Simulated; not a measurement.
**Property card for EuO**

EuO:
```
EuO
1.0
    0.00000     2.48406     2.48406
    2.48406     0.00000     2.48406
    2.48406     2.48406     0.00000
O Eu
1 1
Cartesian
  0.00000   0.00000   0.00000
  2.48406   2.48406   2.48406
```
The run started spin-polarised and ended ferromagnetic.

Space group Fm-3m (No. 225), rock salt; conventional cell a = 4.968 Å, b = 4.968 Å, c = 4.968 Å, α = 90.00°, β = 90.00°, γ = 90.00°.

Method: DFT-PBEsol with PAW potentials. Structure relaxed to zero pressure with the same functional. Other levels are named where they apply.

Cell and energy:

| Item | Result |
|---|---|
| Volume per atom | 15.33 Å³ |
| Density | 9.10 g/cm³ |
| Formation energy from the elements (no fitted shifts) | -2.90 eV/atom |

Electronic structure:

| Quantity | Result |
|---|---|
| Electronic character | metallic (no gap) |
| Density of states at the Fermi level | 0.76 states/eV per atom (mean over ±0.08 eV) |

Magnetism:

| Item | Result |
|---|---|
| Magnetic order | ferromagnetic |
| Net moment | 3.46 μB per atom |

Mechanics:

| Property | Value |
|---|---|
| Bulk modulus (Birch–Murnaghan fit) | 111 GPa |
| Pressure derivative B′ | 4.6 |
| Mechanical stability | stable (all eigenvalues of C positive) |
| Hill bulk and shear moduli | 112 and 72.3 GPa |
| Young's modulus | 178 GPa |
| Poisson's ratio | 0.23 |
| Debye temperature from the elastic constants | 374 K |

Measured values beside these (the calculation is for a static lattice, so differences also hold thermal and zero-point effects unless the basis says static lattice):

```tsv
quantity	measured	PBEsol	basis and source
gap (eV)	1.12	0.00 (no spin–orbit coupling)	compiled measured gap; kind and temperature not stated; temperature not stated; sources disagree; as given in Manish Kothakonda, Aaron D. Kaplan, Eric B. Isaacs et al., ACS Materials Au (2022), arXiv:2208.02841
a (Å)	5.127	4.968	0 K or low temperature; 10 K; as given in arXiv:1203.6771
B₀ (GPa)	118	111	room temperature; sources disagree; as given in arXiv:1003.2039
ΔH_f (eV/atom)	-3.06	-2.90	room temperature; 298 K; as given in Amanda Wang, Ryan Kingsbury, Matthew McDermott et al., Scientific Reports (2021), doi:10.1038/s41598-021-94550-5
```

The cell was relaxed with PBEsol under the symmetry of its start. The final state is ferromagnetic, chosen from 3 collinear starts compared on coarse meshes (ties went to the first, and starts can fall back to one state), not a proven ground state. Textbook magnetic order: ferromagnetic. The 4f shell is in the valence, and the state reached may lie above the lowest one. No Hubbard U is applied. As this level gives no gap, shear constants depend on the k-mesh and smearing (Fermi–Dirac, 0.1 eV here). The references are the lowest solids computed at this level, not always the standard phases (solids in place of the gases). Spin–orbit coupling is left out wherever it is not named.

Potentials: the later of the program's two PAW sets.
